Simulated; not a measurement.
Results of r²SCAN+rVV10 (PAW) for rock-salt EuTe.

Numerical settings: plane-wave cutoff 560 eV, 14×14×14 k mesh, Fermi–Dirac smearing 0.05 eV, spin-polarised with parallel moments, scalar-relativistic PAW data made under PBE.

The volume scan:

| V (Å³/atom) | E − E_lowest (meV/atom) |
|---|---|
| 32.358 | 16.19 |
| 33.047 | 6.94 |
| 33.735 | 1.67 |
| 34.424 | 0.00 |
| 35.112 | 1.56 |
| 35.801 | 6.04 |
| 36.489 | 13.13 |

### Question
Estimate the bulk modulus and its pressure derivative from these points.

### Answer
V0 = 34.423 Å³/atom, B0 = 37.6 GPa, B′ = 4.2 (fit to the energies at full precision).

Measured, for comparison: equilibrium volume per atom 35.90 Å³/atom (temperature not stated, not corrected to a static lattice; as tabulated in Söllinger et al. (2010), arXiv:0907.3836). Computed (rounded) less measured: equilibrium volume per atom -4.1 %.

Note: the parallel (ferromagnetic) order was assumed, whereas real EuTe orders antiferromagnetically at low temperature. The 4f shell is treated without U or exact exchange, and this run gives a metal with bands overlapping by about 0.2 eV, whereas real EuTe is a semiconductor.

Spin–orbit coupling is not included; it can open a gap where bands touch, and shift volumes and moduli.

The computed numbers hold no vibrational or temperature effects.

The program is a code for electronic structure.
